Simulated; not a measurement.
**LiNH (quartet): the correlation ladder at angle Li2–N1–H3 = 140.7°, 6-31G**

Aim: climb from Hartree-Fock through coupled cluster and multireference methods for LiNH (quartet) at one geometry and basis, and see what each rung misses.

Computed with an electronic-structure code, Gaussian basis. Level: 6-31G, core rule «outside noble gas», up to 2 orbitals frozen.

The runs, in order: UHF; CCSD(T) on ROHF; CCSD(T) on UHF; BCCD(T) on ROHF; CISD as a restricted active space (open shells left free, so some higher excitations enter); CCSDT(Q) on ROHF; CCSDT(Q) on UHF; CCSDTQ on ROHF; CCSDTQ on UHF; CASSCF and MRCISD+Q, 5 electrons in 5 orbitals; CASSCF and NEVPT2, 5 electrons in 5 orbitals; Full CI.

24 further runs of the same task are left out: 14 for a known fault of the program, 5 that didn't finish, 5 set aside as unsound or not needed. Runs told in other sessions of the task aren't counted.

## Step 1: The geometry

The geometry derives from a PBE0/def2-TZVP stationary point (not a proven minimum). One angle is set to the value named; bond lengths are kept.

3 atoms, charge 0, spin multiplicity 4.

Atoms are counted from 1 here; the program's logs count them from 0.

Bond lengths: N1–Li2 2.110 Å, N1–H3 1.035 Å. Angles: Li2–N1–H3 140.7°.

In the tables R marks a restricted open-shell determinant and U an unrestricted one; 'pair' is the active space of 5 electrons in 5 orbitals; energies count from the table's Hartree-Fock row.

## Step 2: UHF

Contents of in.yaml:

```yaml
crystal:
  periodic: [false, false, false]
  atoms:
    - {symbol: N, position_ang: [-0.240283, 0.000000, 0.583413]}
    - {symbol: Li, position_ang: [0.469220, 0.000000, -1.403615]}
    - {symbol: H, position_ang: [0.107861, 0.000000, 1.558422]}
basis:
  gaussian: {orbitals: 6-31G}
magnetization: {spin_polarized: true, initial_magnetization: 3}
hamiltonian: {xc: hf}
output: {orbitals: {seedname: orbitals}}
```

Command:

```console
dft run in.yaml --threads 1 --pin off --events-out ev --progress --plain --max-ram 2393MiB
```

The log of the run:

```text
Functional definition: HF
  name "HF"
  cite "Fock, Z. Phys. 61, 126 (1930) doi:10.1007/BF01340294"
  parent pbe
  exchange = exact_x
  correlation = 0
290 factors; integrals over basis functions are off by at most 3.2e-4 eV
mean field evaluation 1: about -1696.9345 eV, gradient 7.0e0 eV
mean field evaluation 2: about -1696.9436 eV, gradient 7.0e0 eV
mean field evaluation 4: about -1697.4332 eV, gradient 6.3e-1 eV
mean field evaluation 8: about -1697.4520 eV, gradient 8.4e-3 eV
mean field evaluation 16: about -1683.8224 eV, gradient 8.2e0 eV
mean field -1697.45204150 eV, -62.3802119508 hartree, gradient 4.3e-5 eV, S^2 3.764432; 0 other end points of the search recorded, 0 dependent functions left out
reference -1697.45204150 eV, -62.3802119508 hartree; 7, 4 occupied and 13, 16 virtual orbitals, 290 factors
Total energy: -1697.45204150 eV, -62.3802119508 hartree
```

Run time: 0.09 s. Hardware: 1 thread of AMD EPYC 9B45, shared host.

From the report: ⟨S²⟩ of the determinant 3.764 (pure quartet: 3.75).

## Step 3: CCSD(T) on ROHF

Changes to in.yaml since step 2:

```diff
@@ -8,4 +8,3 @@
   gaussian: {orbitals: 6-31G}
-magnetization: {spin_polarized: true, initial_magnetization: 3}
-hamiltonian: {xc: hf}
-output: {orbitals: {seedname: orbitals}}
+magnetization: {spin_polarized: false, initial_magnetization: 3}
+correlation: {method: ccsd_t, electrons: outside_noble_gas}
```

The command is unchanged.

The log of the run (excerpt; [...] marks lines left out):

```text
Functional definition: HF
  name "HF"
  cite "Fock, Z. Phys. 61, 126 (1930) doi:10.1007/BF01340294"
  parent pbe
[...]
290 factors; integrals over basis functions are off by at most 3.2e-4 eV
[...]
mean field -1697.31582091 eV, -62.3752059364 hartree, gradient 2.9e-6 eV, S^2 3.750000; 2 other end points of the search recorded, 0 dependent functions left out
[...]
determinant -1697.31582091 eV, -62.3752059364 hartree, with singles and doubles -1699.36438062 eV, -62.4504891171 hartree
determinant -1695.70703760 eV, -62.3160842403 hartree, with singles and doubles -1697.77328758 eV, -62.3920175265 hartree
determinant -1695.66148121 eV, -62.3144100738 hartree, with singles and doubles -1697.73720062 eV, -62.3906913553 hartree
2 core orbitals not correlated: weight in the atoms' cores, before any rotation towards them, 1.000 or more for the frozen orbitals, at most 0.000 for the correlated occupied ones
reference -1697.31582091 eV, -62.3752059364 hartree; 5, 2 occupied and 13, 16 virtual orbitals, 290 factors
second order -1.59037556 eV of doubles, -0.07148432 eV of singles
cycle   1  -2.05420412 eV  change   -2.9e-2 eV  update   1.6e-2
[...]
cycle  10  -2.06694966 eV  change   -2.1e-7 eV  update   4.1e-6
perturbative correction -0.01782214 eV, -0.0006549515 hartree
Total energy: -1699.40059271 eV, -62.4518198869 hartree
```

It took 0.3 s on 1 thread of AMD EPYC 9B45, shared host.

From the report: correlation -2.0848 eV; T1 0.020; largest double amplitude 0.03.

## Step 4: CCSD(T) on UHF

Changes to in.yaml since step 3:

```diff
@@ -8,3 +8,3 @@
   gaussian: {orbitals: 6-31G}
-magnetization: {spin_polarized: false, initial_magnetization: 3}
+magnetization: {spin_polarized: true, initial_magnetization: 3}
 correlation: {method: ccsd_t, electrons: outside_noble_gas}
```

Launched as before.

The log of the run (excerpt; [...] marks lines left out):

```text
Functional definition: HF
  name "HF"
  cite "Fock, Z. Phys. 61, 126 (1930) doi:10.1007/BF01340294"
  parent pbe
[...]
290 factors; integrals over basis functions are off by at most 3.2e-4 eV
[...]
mean field -1697.45204150 eV, -62.3802119508 hartree, gradient 1.6e-6 eV, S^2 3.764432; 10 other end points of the search recorded, 0 dependent functions left out
determinant -1697.45204150 eV, -62.3802119508 hartree, with singles and doubles -1699.38377432 eV, -62.4512018226 hartree
determinant -1695.84152868 eV, -62.3210266961 hartree, with singles and doubles -1697.77763698 eV, -62.3921773639 hartree
determinant -1695.79948674 eV, -62.3194816835 hartree, with singles and doubles -1697.73840909 eV, -62.3907357657 hartree
determinant -1695.04528909 eV, -62.2917654310 hartree, with singles and doubles -1697.07704598 eV, -62.3664311198 hartree
determinant -1693.14885618 eV, -62.2220728072 hartree, with singles and doubles -1695.04659082 eV, -62.2918132689 hartree
determinant -1691.32195710 eV, -62.1549355041 hartree, with singles and doubles -1693.20989844 eV, -62.2243160689 hartree
2 core orbitals not correlated: weight in the atoms' cores, before any rotation towards them, 1.000 or more for the frozen orbitals, at most 0.000 for the correlated occupied ones
reference -1697.45204150 eV, -62.3802119508 hartree; 5, 2 occupied and 13, 16 virtual orbitals, 290 factors
second order -1.56215656 eV of doubles, -0.00000000 eV of singles
cycle   1  -1.93163497 eV  change    9.8e-5 eV  update   3.7e-4
[...]
cycle   8  -1.93161804 eV  change    4.9e-6 eV  update   1.4e-6
perturbative correction -0.01779959 eV, -0.0006541230 hartree
Total energy: -1699.40145913 eV, -62.4518517274 hartree
```

It took 0.33 s on 1 thread of AMD EPYC 9B45, shared host.

From the report: ⟨S²⟩ of the determinant 3.764 (pure quartet: 3.75); correlation -1.9494 eV; T1 0.011; largest double amplitude 0.03.

## Step 5: BCCD(T) on ROHF

Changes to in.yaml since step 4:

```diff
@@ -8,3 +8,3 @@
   gaussian: {orbitals: 6-31G}
-magnetization: {spin_polarized: true, initial_magnetization: 3}
-correlation: {method: ccsd_t, electrons: outside_noble_gas}
+magnetization: {spin_polarized: false, initial_magnetization: 3}
+correlation: {method: bccd_t, electrons: outside_noble_gas}
```

Same command.

The log of the run (excerpt; [...] marks lines left out):

```text
Functional definition: HF
  name "HF"
  cite "Fock, Z. Phys. 61, 126 (1930) doi:10.1007/BF01340294"
  parent pbe
[...]
290 factors; integrals over basis functions are off by at most 3.2e-4 eV
[...]
mean field -1697.31582091 eV, -62.3752059364 hartree, gradient 2.9e-6 eV, S^2 3.750000; 2 other end points of the search recorded, 0 dependent functions left out
[...]
determinant -1697.31582091 eV, -62.3752059364 hartree, with singles and doubles -1699.36438062 eV, -62.4504891171 hartree
determinant -1695.70703760 eV, -62.3160842403 hartree, with singles and doubles -1697.77328758 eV, -62.3920175265 hartree
determinant -1695.66148121 eV, -62.3144100738 hartree, with singles and doubles -1697.73720062 eV, -62.3906913553 hartree
2 core orbitals not correlated: weight in the atoms' cores, before any rotation towards them, 1.000 or more for the frozen orbitals, at most 0.000 for the correlated occupied ones
reference -1697.31582091 eV, -62.3752059364 hartree; 5, 2 occupied and 13, 16 virtual orbitals, 290 factors
second order -1.59037556 eV of doubles, -0.07148432 eV of singles
cycle   1  -2.05680626 eV  change   -3.1e-2 eV  update   1.6e-2
[...]
cycle   9  -2.06458735 eV  change    1.2e-6 eV  update   7.4e-6
perturbative correction -0.01981225 eV, -0.0007280867 hartree
Total energy: -1699.40022051 eV, -62.4518062088 hartree
```

Run time: 0.33 s. Hardware: 1 thread of AMD EPYC 9B45, shared host.

From the report: correlation -2.0844 eV; largest double amplitude 0.03.

## Step 6: CISD as a restricted active space (open shells left free, so some higher excitations enter)

Changes to in.yaml since step 5:

```diff
@@ -9,2 +9,2 @@
 magnetization: {spin_polarized: false, initial_magnetization: 3}
-correlation: {method: bccd_t, electrons: outside_noble_gas}
+correlation: {active_space: {ras: {orbitals: [2, 3, 13], electrons: 7, max_holes: 2, max_particles: 2}, fixed_orbitals: true}}
```

Launched as before.

The log of the run:

```text
Functional definition: HF
  name "HF"
  cite "Fock, Z. Phys. 61, 126 (1930) doi:10.1007/BF01340294"
  parent pbe
  exchange = exact_x
  correlation = 0
290 factors; integrals over basis functions are off by at most 3.2e-4 eV
mean field evaluation 1: about -1696.7978 eV, gradient 9.2e0 eV
mean field evaluation 2: about -1696.8066 eV, gradient 9.2e0 eV
mean field evaluation 4: about -1697.3052 eV, gradient 9.2e-1 eV
mean field evaluation 8: about -1697.3158 eV, gradient 5.5e-3 eV
mean field -1697.31582091 eV, -62.3752059364 hartree, gradient 2.9e-6 eV, S^2 3.750000; 0 other end points of the search recorded, 0 dependent functions left out
reference -1697.31582091 eV, -62.3752059364 hartree; 7, 4 occupied and 13, 16 virtual orbitals, 290 factors
state -1699.34316229 eV, -62.4497093578 hartree
Total energy: -1699.34316229 eV, -62.4497093578 hartree
```

Wall time 0.21 s (1 thread of AMD EPYC 9B45, shared host).

From the report: 5,080 determinants.

## Step 7: CCSDT(Q) on ROHF

Changes to in.yaml since step 6:

```diff
@@ -9,2 +9,2 @@
 magnetization: {spin_polarized: false, initial_magnetization: 3}
-correlation: {active_space: {ras: {orbitals: [2, 3, 13], electrons: 7, max_holes: 2, max_particles: 2}, fixed_orbitals: true}}
+correlation: {method: ccsdt_q, electrons: outside_noble_gas}
```

Same command.

The log of the run (excerpt; [...] marks lines left out):

```text
Functional definition: HF
  name "HF"
  cite "Fock, Z. Phys. 61, 126 (1930) doi:10.1007/BF01340294"
  parent pbe
[...]
438 factors; integrals over basis functions are off by at most 2.0e-7 eV
[...]
mean field -1697.31582237 eV, -62.3752059902 hartree, gradient 2.9e-6 eV, S^2 3.750000; 2 other end points of the search recorded, 0 dependent functions left out
[...]
determinant -1697.31582237 eV, -62.3752059902 hartree, with singles and doubles -1699.36438205 eV, -62.4504891698 hartree
determinant -1695.70706067 eV, -62.3160850882 hartree, with singles and doubles -1697.77330790 eV, -62.3920182732 hartree
determinant -1695.66151278 eV, -62.3144112342 hartree, with singles and doubles -1697.73722954 eV, -62.3906924181 hartree
2 core orbitals not correlated: weight in the atoms' cores, before any rotation towards them, 1.000 or more for the frozen orbitals, at most 0.000 for the correlated occupied ones
reference -1697.31582237 eV, -62.3752059902 hartree; 5, 2 occupied and 13, 16 virtual orbitals, 438 factors
second order -1.59039406 eV of doubles, -0.07148321 eV of singles
cycle   1  -1.93349662 eV  change   -2.7e-1 eV  update   4.0e-2
[...]
cycle  16  -2.08960209 eV  change    2.7e-7 eV  update   6.2e-7
perturbative correction -0.00220169 eV, -0.0000809107 hartree
Total energy: -1699.40762616 eV, -62.4520783614 hartree
```

Wall time 1.1 s (1 thread of AMD EPYC 9B45, shared host).

From the report: correlation -2.0918 eV; T1 0.020; largest double amplitude 0.03.

## Step 8: CCSDT(Q) on UHF

Changes to in.yaml since step 7:

```diff
@@ -8,3 +8,3 @@
   gaussian: {orbitals: 6-31G}
-magnetization: {spin_polarized: false, initial_magnetization: 3}
+magnetization: {spin_polarized: true, initial_magnetization: 3}
 correlation: {method: ccsdt_q, electrons: outside_noble_gas}
```

The command is unchanged.

The log of the run (excerpt; [...] marks lines left out):

```text
Functional definition: HF
  name "HF"
  cite "Fock, Z. Phys. 61, 126 (1930) doi:10.1007/BF01340294"
  parent pbe
[...]
438 factors; integrals over basis functions are off by at most 2.0e-7 eV
[...]
mean field -1697.45204009 eV, -62.3802118990 hartree, gradient 1.6e-6 eV, S^2 3.764432; 12 other end points of the search recorded, 0 dependent functions left out
determinant -1697.45204009 eV, -62.3802118990 hartree, with singles and doubles -1699.38377522 eV, -62.4512018557 hartree
determinant -1695.84154819 eV, -62.3210274133 hartree, with singles and doubles -1697.77765352 eV, -62.3921779718 hartree
determinant -1695.79951431 eV, -62.3194826967 hartree, with singles and doubles -1697.73843782 eV, -62.3907368215 hartree
determinant -1695.04540808 eV, -62.2917698037 hartree, with singles and doubles -1697.07716233 eV, -62.3664353953 hartree
determinant -1693.14887961 eV, -62.2220736681 hartree, with singles and doubles -1695.04662231 eV, -62.2918144259 hartree
determinant -1691.32201577 eV, -62.1549376602 hartree, with singles and doubles -1693.20996354 eV, -62.2243184611 hartree
2 core orbitals not correlated: weight in the atoms' cores, before any rotation towards them, 1.000 or more for the frozen orbitals, at most 0.000 for the correlated occupied ones
reference -1697.45204009 eV, -62.3802118990 hartree; 5, 2 occupied and 13, 16 virtual orbitals, 438 factors
second order -1.56217465 eV of doubles, -0.00000000 eV of singles
cycle   1  -1.80433975 eV  change   -2.4e-1 eV  update   3.8e-2
[...]
cycle  16  -1.95437190 eV  change    2.7e-7 eV  update   6.5e-7
perturbative correction -0.00222491 eV, -0.0000817639 hartree
Total energy: -1699.40863690 eV, -62.4521155055 hartree
```

Run time: 1.1 s. Hardware: 1 thread of AMD EPYC 9B45, shared host.

From the report: ⟨S²⟩ of the determinant 3.764 (pure quartet: 3.75); correlation -1.9566 eV; T1 0.012; largest double amplitude 0.03.

(Part 1 of 2 ends here.)
